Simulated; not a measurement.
# SiN₂H (doublet): PBE, BLYP, r2SCAN, B97M-V, PBE0, B3LYP, wB97M-V, B2PLYP over vertical spin and charge gaps, def2-QZVPP, part 2 of 3

Gaussian basis; def2-QZVPP, all electrons in the functionals, frozen cores in the correlation of double hybrids and RPA. Earlier steps stand in the parts before.

## 14. B97M-V, charge 0, doublet

in.yaml

```yaml
crystal:
  periodic: [false, false, false]
  atoms:
    - {symbol: Si, position_ang: [0.000000, 0.000000, 0.693477]}
    - {symbol: N, position_ang: [0.000000, -0.773207, -0.773173]}
    - {symbol: N, position_ang: [0.000000, 0.773207, -0.773173]}
    - {symbol: H, position_ang: [0.000000, 0.000000, 2.165363]}
basis:
  gaussian: {orbitals: "def2-QZVPP.json"}
magnetization: {spin_polarized: true, initial_magnetization: 1}
hamiltonian: {xc: {name: B97M-V}}
```

Run with:

```sh
$ dft run in.yaml --threads 1 --pin off --events-out ev --progress --plain --max-ram 2393MiB
```

Standard output (excerpt; [...] marks lines left out):

```text
Functional definition: B97M-V
  name "B97M-V"
  cite "Mardirossian & Head-Gordon, J. Chem. Phys. 142, 074111 (2015) doi:10.1063/1.4907719"
  cite "Becke, J. Chem. Phys. 107, 8554 (1997) doi:10.1063/1.475007"
  cite "Vydrov & Van Voorhis, J. Chem. Phys. 133, 244103 (2010) doi:10.1063/1.3521275"
  # Of w^i u^j: cxij and so on, Table III.
[...]
  gx(w, u) = cx00 + cx01*u + cx02*u^2 + (cx10 + cx11*u)*w
[...]
  gos(w, u) = cos00 + cos01*u + cos03*u^3 + cos10*w + cos32*w^3*u^2
[...]
      + integral(e_c_pw_mod_opposite_spin*gos(b97_w_opposite, b97_u_opposite)) + vv10(b, c)
761 factors; their error is unknown
[...]
mean field -10867.92788846 eV, -399.3889833548 hartree, gradient 2.2e-5 eV, S^2 0.785510; 3 other end points of the search recorded, 0 dependent functions left out
reference -10867.92794542 eV, -399.3889854479 hartree; 15, 14 occupied and 199, 200 virtual orbitals, 761 factors
Total energy: -10867.92794542 eV, -399.3889854479 hartree
```

It took 45 s on 1 thread of Arm Neoverse V1, shared host; peak memory 0.51 GiB.

From the report: ⟨S²⟩ of the determinant 0.786 (pure doublet: 0.75).

## 15. B97M-V, charge 0, quartet

Edit in.yaml of step 14 so:

```diff
@@ -9,3 +9,3 @@
   gaussian: {orbitals: "def2-QZVPP.json"}
-magnetization: {spin_polarized: true, initial_magnetization: 1}
+magnetization: {spin_polarized: true, initial_magnetization: 3}
 hamiltonian: {xc: {name: B97M-V}}
```

The command is unchanged.

Standard output (excerpt; [...] marks lines left out):

```text
Functional definition: B97M-V
  name "B97M-V"
  cite "Mardirossian & Head-Gordon, J. Chem. Phys. 142, 074111 (2015) doi:10.1063/1.4907719"
  cite "Becke, J. Chem. Phys. 107, 8554 (1997) doi:10.1063/1.475007"
  cite "Vydrov & Van Voorhis, J. Chem. Phys. 133, 244103 (2010) doi:10.1063/1.3521275"
  # Of w^i u^j: cxij and so on, Table III.
[...]
  gx(w, u) = cx00 + cx01*u + cx02*u^2 + (cx10 + cx11*u)*w
[...]
  gos(w, u) = cos00 + cos01*u + cos03*u^3 + cos10*w + cos32*w^3*u^2
[...]
      + integral(e_c_pw_mod_opposite_spin*gos(b97_w_opposite, b97_u_opposite)) + vv10(b, c)
761 factors; their error is unknown
[...]
mean field -10865.51639785 eV, -399.3003627094 hartree, gradient 1.6e-5 eV, S^2 3.770428; 3 other end points of the search recorded, 0 dependent functions left out
reference -10865.51645935 eV, -399.3003649697 hartree; 16, 13 occupied and 198, 201 virtual orbitals, 761 factors
Total energy: -10865.51645935 eV, -399.3003649697 hartree
```

It took 74 s on 1 thread of Arm Neoverse V1, shared host; peak memory 0.59 GiB.

From the report: ⟨S²⟩ of the determinant 3.770 (pure quartet: 3.75).

From charge 0, doublet: +232.7 kJ/mol.

## 16. B97M-V, charge 1, singlet

Edit in.yaml of step 15 so:

```diff
@@ -9,3 +9,4 @@
   gaussian: {orbitals: "def2-QZVPP.json"}
-magnetization: {spin_polarized: true, initial_magnetization: 3}
+total_charge: 1
+magnetization: {spin_polarized: true, initial_magnetization: 0}
 hamiltonian: {xc: {name: B97M-V}}
```

Launched as before.

Standard output (excerpt; [...] marks lines left out):

```text
Functional definition: B97M-V
  name "B97M-V"
  cite "Mardirossian & Head-Gordon, J. Chem. Phys. 142, 074111 (2015) doi:10.1063/1.4907719"
  cite "Becke, J. Chem. Phys. 107, 8554 (1997) doi:10.1063/1.475007"
  cite "Vydrov & Van Voorhis, J. Chem. Phys. 133, 244103 (2010) doi:10.1063/1.3521275"
  # Of w^i u^j: cxij and so on, Table III.
[...]
  gx(w, u) = cx00 + cx01*u + cx02*u^2 + (cx10 + cx11*u)*w
[...]
  gos(w, u) = cos00 + cos01*u + cos03*u^3 + cos10*w + cos32*w^3*u^2
[...]
      + integral(e_c_pw_mod_opposite_spin*gos(b97_w_opposite, b97_u_opposite)) + vv10(b, c)
761 factors; their error is unknown
[...]
mean field -10859.54607762 eV, -399.0809574878 hartree, gradient 2.5e-5 eV, S^2 0.000000; 2 other end points of the search recorded, 0 dependent functions left out
reference -10859.54612731 eV, -399.0809593140 hartree; 14, 14 occupied and 200, 200 virtual orbitals, 761 factors
Total energy: -10859.54612731 eV, -399.0809593140 hartree
```

Wall time 28 s (1 thread of Arm Neoverse V1, shared host); peak memory 0.35 GiB.

From the report: ⟨S²⟩ of the determinant 0.000 (pure singlet: 0.00).

From charge 0, doublet: +808.7 kJ/mol.

## 17. B97M-V, charge 1, triplet

Edit in.yaml of step 16 so:

```diff
@@ -10,3 +10,3 @@
 total_charge: 1
-magnetization: {spin_polarized: true, initial_magnetization: 0}
+magnetization: {spin_polarized: true, initial_magnetization: 2}
 hamiltonian: {xc: {name: B97M-V}}
```

The command is unchanged.

Standard output (excerpt; [...] marks lines left out):

```text
Functional definition: B97M-V
  name "B97M-V"
  cite "Mardirossian & Head-Gordon, J. Chem. Phys. 142, 074111 (2015) doi:10.1063/1.4907719"
  cite "Becke, J. Chem. Phys. 107, 8554 (1997) doi:10.1063/1.475007"
  cite "Vydrov & Van Voorhis, J. Chem. Phys. 133, 244103 (2010) doi:10.1063/1.3521275"
  # Of w^i u^j: cxij and so on, Table III.
[...]
  gx(w, u) = cx00 + cx01*u + cx02*u^2 + (cx10 + cx11*u)*w
[...]
  gos(w, u) = cos00 + cos01*u + cos03*u^3 + cos10*w + cos32*w^3*u^2
[...]
      + integral(e_c_pw_mod_opposite_spin*gos(b97_w_opposite, b97_u_opposite)) + vv10(b, c)
761 factors; their error is unknown
[...]
mean field -10858.45916947 eV, -399.0410143502 hartree, gradient 8.7e-5 eV, S^2 2.036669; 2 other end points of the search recorded, 0 dependent functions left out
reference -10858.45921898 eV, -399.0410161693 hartree; 15, 13 occupied and 199, 201 virtual orbitals, 761 factors
Total energy: -10858.45921898 eV, -399.0410161693 hartree
```

Wall time 71 s (1 thread of Arm Neoverse V1, shared host); peak memory 0.58 GiB.

From the report: ⟨S²⟩ of the determinant 2.037 (pure triplet: 2.00).

From charge 0, doublet: +913.6 kJ/mol.

## 18. PBE0, charge 0, doublet

Edit in.yaml of step 17 so:

```diff
@@ -9,4 +9,4 @@
   gaussian: {orbitals: "def2-QZVPP.json"}
-total_charge: 1
-magnetization: {spin_polarized: true, initial_magnetization: 2}
-hamiltonian: {xc: {name: B97M-V}}
+magnetization: {spin_polarized: true, initial_magnetization: 1}
+hamiltonian: {xc: {name: PBE0}}
+output: {orbitals: {seedname: orbitals}}
```

Launched as before.

Standard output (excerpt; [...] marks lines left out):

```text
Functional definition: PBE0
  name "PBE0"
  cite "Adamo & Barone, J. Chem. Phys. 110, 6158 (1999) doi:10.1063/1.478522"
  cite "Perdew, Burke & Ernzerhof, Phys. Rev. Lett. 77, 3865 (1996) doi:10.1103/PhysRevLett.77.3865"
  parent pbe
[...]
781 factors; their error is unknown
[...]
mean field -10863.64855397 eV, -399.2317207129 hartree, gradient 3.0e-5 eV, S^2 0.793592; 0 other end points of the search recorded, 0 dependent functions left out
reference -10863.64858418 eV, -399.2317218230 hartree; 15, 14 occupied and 199, 200 virtual orbitals, 781 factors
Total energy: -10863.64858418 eV, -399.2317218230 hartree
```

It took 9 s on 1 thread of Arm Neoverse V1, shared host; peak memory 0.42 GiB.

From the report: ⟨S²⟩ of the determinant 0.794 (pure doublet: 0.75).

## 19. PBE0, charge 0, quartet

Edit in.yaml of step 18 so:

```diff
@@ -9,3 +9,3 @@
   gaussian: {orbitals: "def2-QZVPP.json"}
-magnetization: {spin_polarized: true, initial_magnetization: 1}
+magnetization: {spin_polarized: true, initial_magnetization: 3}
 hamiltonian: {xc: {name: PBE0}}
```

Same command.

Standard output (excerpt; [...] marks lines left out):

```text
Functional definition: PBE0
  name "PBE0"
  cite "Adamo & Barone, J. Chem. Phys. 110, 6158 (1999) doi:10.1063/1.478522"
  cite "Perdew, Burke & Ernzerhof, Phys. Rev. Lett. 77, 3865 (1996) doi:10.1103/PhysRevLett.77.3865"
  parent pbe
[...]
781 factors; their error is unknown
[...]
mean field -10861.36228465 eV, -399.1477018650 hartree, gradient 4.4e-5 eV, S^2 3.774382; 1 other end points of the search recorded, 0 dependent functions left out
reference -10861.36231716 eV, -399.1477030598 hartree; 16, 13 occupied and 198, 201 virtual orbitals, 781 factors
Total energy: -10861.36231716 eV, -399.1477030598 hartree
```

Run time: 9.5 s. Hardware: 1 thread of Arm Neoverse V1, shared host; peak memory 0.42 GiB.

From the report: ⟨S²⟩ of the determinant 3.774 (pure quartet: 3.75).

From charge 0, doublet: +220.6 kJ/mol.

## 20. PBE0, charge 1, singlet

Edit in.yaml of step 19 so:

```diff
@@ -9,3 +9,4 @@
   gaussian: {orbitals: "def2-QZVPP.json"}
-magnetization: {spin_polarized: true, initial_magnetization: 3}
+total_charge: 1
+magnetization: {spin_polarized: true, initial_magnetization: 0}
 hamiltonian: {xc: {name: PBE0}}
```

Same command.

Standard output (excerpt; [...] marks lines left out):

```text
Functional definition: PBE0
  name "PBE0"
  cite "Adamo & Barone, J. Chem. Phys. 110, 6158 (1999) doi:10.1063/1.478522"
  cite "Perdew, Burke & Ernzerhof, Phys. Rev. Lett. 77, 3865 (1996) doi:10.1103/PhysRevLett.77.3865"
  parent pbe
[...]
781 factors; their error is unknown
[...]
mean field -10855.15761149 eV, -398.9196843322 hartree, gradient 4.2e-6 eV, S^2 0.000000; 2 other end points of the search recorded, 0 dependent functions left out
reference -10855.15763635 eV, -398.9196852456 hartree; 14, 14 occupied and 200, 200 virtual orbitals, 781 factors
Total energy: -10855.15763635 eV, -398.9196852456 hartree
```

It took 21 s on 1 thread of Arm Neoverse V1, shared host; peak memory 0.57 GiB.

From the report: ⟨S²⟩ of the determinant 0.000 (pure singlet: 0.00).

From charge 0, doublet: +819.3 kJ/mol.

## 21. PBE0, charge 1, triplet

Edit in.yaml of step 20 so:

```diff
@@ -10,3 +10,3 @@
 total_charge: 1
-magnetization: {spin_polarized: true, initial_magnetization: 0}
+magnetization: {spin_polarized: true, initial_magnetization: 2}
 hamiltonian: {xc: {name: PBE0}}
```

Launched as before.

Standard output (excerpt; [...] marks lines left out):

```text
Functional definition: PBE0
  name "PBE0"
  cite "Adamo & Barone, J. Chem. Phys. 110, 6158 (1999) doi:10.1063/1.478522"
  cite "Perdew, Burke & Ernzerhof, Phys. Rev. Lett. 77, 3865 (1996) doi:10.1103/PhysRevLett.77.3865"
  parent pbe
[...]
781 factors; their error is unknown
[...]
mean field -10854.21747618 eV, -398.8851349967 hartree, gradient 2.2e-5 eV, S^2 2.045843; 0 other end points of the search recorded, 0 dependent functions left out
reference -10854.21750151 eV, -398.8851359276 hartree; 15, 13 occupied and 199, 201 virtual orbitals, 781 factors
Total energy: -10854.21750151 eV, -398.8851359276 hartree
```

Run time: 9 s. Hardware: 1 thread of Arm Neoverse V1, shared host; peak memory 0.41 GiB.

From the report: ⟨S²⟩ of the determinant 2.046 (pure triplet: 2.00).

From charge 0, doublet: +910.0 kJ/mol.

## 22. B3LYP, charge 0, doublet

Edit in.yaml of step 21 so:

```diff
@@ -9,5 +9,3 @@
   gaussian: {orbitals: "def2-QZVPP.json"}
-total_charge: 1
-magnetization: {spin_polarized: true, initial_magnetization: 2}
-hamiltonian: {xc: {name: PBE0}}
-output: {orbitals: {seedname: orbitals}}
+magnetization: {spin_polarized: true, initial_magnetization: 1}
+hamiltonian: {xc: {name: B3LYP}}
```

The command is unchanged.

Standard output (excerpt; [...] marks lines left out):

```text
Functional definition: B3LYP
  name "B3LYP"
  cite "Stephens, Devlin, Chabalowski & Frisch, J. Phys. Chem. 98, 11623 (1994) doi:10.1021/j100096a001"
  cite "Becke, Phys. Rev. A 38, 3098 (1988) doi:10.1103/PhysRevA.38.3098"
  cite "Lee, Yang & Parr, Phys. Rev. B 37, 785 (1988) doi:10.1103/PhysRevB.37.785"
  cite "Vosko, Wilk & Nusair, Can. J. Phys. 58, 1200 (1980) doi:10.1139/p80-159"
[...]
776 factors; their error is unknown
[...]
mean field -10870.99484506 eV, -399.5016919311 hartree, gradient 1.5e-5 eV, S^2 0.784261; 0 other end points of the search recorded, 0 dependent functions left out
reference -10870.99506441 eV, -399.5016999921 hartree; 15, 14 occupied and 199, 200 virtual orbitals, 776 factors
Total energy: -10870.99506441 eV, -399.5016999921 hartree
```

It took 9 s on 1 thread of Arm Neoverse V1, shared host; peak memory 0.41 GiB.

From the report: ⟨S²⟩ of the determinant 0.784 (pure doublet: 0.75).

## 23. B3LYP, charge 0, quartet

Edit in.yaml of step 22 so:

```diff
@@ -9,3 +9,3 @@
   gaussian: {orbitals: "def2-QZVPP.json"}
-magnetization: {spin_polarized: true, initial_magnetization: 1}
+magnetization: {spin_polarized: true, initial_magnetization: 3}
 hamiltonian: {xc: {name: B3LYP}}
```

Launched as before.

Standard output (excerpt; [...] marks lines left out):

```text
Functional definition: B3LYP
  name "B3LYP"
  cite "Stephens, Devlin, Chabalowski & Frisch, J. Phys. Chem. 98, 11623 (1994) doi:10.1021/j100096a001"
  cite "Becke, Phys. Rev. A 38, 3098 (1988) doi:10.1103/PhysRevA.38.3098"
  cite "Lee, Yang & Parr, Phys. Rev. B 37, 785 (1988) doi:10.1103/PhysRevB.37.785"
  cite "Vosko, Wilk & Nusair, Can. J. Phys. 58, 1200 (1980) doi:10.1139/p80-159"
[...]
776 factors; their error is unknown
[...]
mean field -10868.62270948 eV, -399.4145175564 hartree, gradient 7.3e-5 eV, S^2 3.770297; 3 other end points of the search recorded, 0 dependent functions left out
reference -10868.62293495 eV, -399.4145258423 hartree; 16, 13 occupied and 198, 201 virtual orbitals, 776 factors
Total energy: -10868.62293495 eV, -399.4145258423 hartree
```

Wall time 21 s (1 thread of Arm Neoverse V1, shared host); peak memory 0.45 GiB.

From the report: ⟨S²⟩ of the determinant 3.770 (pure quartet: 3.75).

From charge 0, doublet: +228.9 kJ/mol.

## 24. B3LYP, charge 1, singlet

Edit in.yaml of step 23 so:

```diff
@@ -9,3 +9,4 @@
   gaussian: {orbitals: "def2-QZVPP.json"}
-magnetization: {spin_polarized: true, initial_magnetization: 3}
+total_charge: 1
+magnetization: {spin_polarized: true, initial_magnetization: 0}
 hamiltonian: {xc: {name: B3LYP}}
```

Same command.

Standard output (excerpt; [...] marks lines left out):

```text
Functional definition: B3LYP
  name "B3LYP"
  cite "Stephens, Devlin, Chabalowski & Frisch, J. Phys. Chem. 98, 11623 (1994) doi:10.1021/j100096a001"
  cite "Becke, Phys. Rev. A 38, 3098 (1988) doi:10.1103/PhysRevA.38.3098"
  cite "Lee, Yang & Parr, Phys. Rev. B 37, 785 (1988) doi:10.1103/PhysRevB.37.785"
  cite "Vosko, Wilk & Nusair, Can. J. Phys. 58, 1200 (1980) doi:10.1139/p80-159"
[...]
776 factors; their error is unknown
[...]
mean field -10862.52412489 eV, -399.1903987065 hartree, gradient 1.3e-5 eV, S^2 0.000000; 2 other end points of the search recorded, 0 dependent functions left out
reference -10862.52432133 eV, -399.1904059255 hartree; 14, 14 occupied and 200, 200 virtual orbitals, 776 factors
Total energy: -10862.52432133 eV, -399.1904059255 hartree
```

Wall time 22 s (1 thread of Arm Neoverse V1, shared host); peak memory 0.57 GiB.

From the report: ⟨S²⟩ of the determinant 0.000 (pure singlet: 0.00).

From charge 0, doublet: +817.3 kJ/mol.

## 25. B3LYP, charge 1, triplet

Edit in.yaml of step 24 so:

```diff
@@ -10,3 +10,3 @@
 total_charge: 1
-magnetization: {spin_polarized: true, initial_magnetization: 0}
+magnetization: {spin_polarized: true, initial_magnetization: 2}
 hamiltonian: {xc: {name: B3LYP}}
```

The command is unchanged.

Standard output (excerpt; [...] marks lines left out):

```text
Functional definition: B3LYP
  name "B3LYP"
  cite "Stephens, Devlin, Chabalowski & Frisch, J. Phys. Chem. 98, 11623 (1994) doi:10.1021/j100096a001"
  cite "Becke, Phys. Rev. A 38, 3098 (1988) doi:10.1103/PhysRevA.38.3098"
  cite "Lee, Yang & Parr, Phys. Rev. B 37, 785 (1988) doi:10.1103/PhysRevB.37.785"
  cite "Vosko, Wilk & Nusair, Can. J. Phys. 58, 1200 (1980) doi:10.1139/p80-159"
[...]
776 factors; their error is unknown
[...]
mean field -10861.52285410 eV, -399.1536026835 hartree, gradient 7.5e-5 eV, S^2 2.038188; 0 other end points of the search recorded, 0 dependent functions left out
reference -10861.52305477 eV, -399.1536100580 hartree; 15, 13 occupied and 199, 201 virtual orbitals, 776 factors
Total energy: -10861.52305477 eV, -399.1536100580 hartree
```

Wall time 9.5 s (1 thread of Arm Neoverse V1, shared host); peak memory 0.41 GiB.

From the report: ⟨S²⟩ of the determinant 2.038 (pure triplet: 2.00).

From charge 0, doublet: +913.9 kJ/mol.

(Part 2 of 3 ends here.)
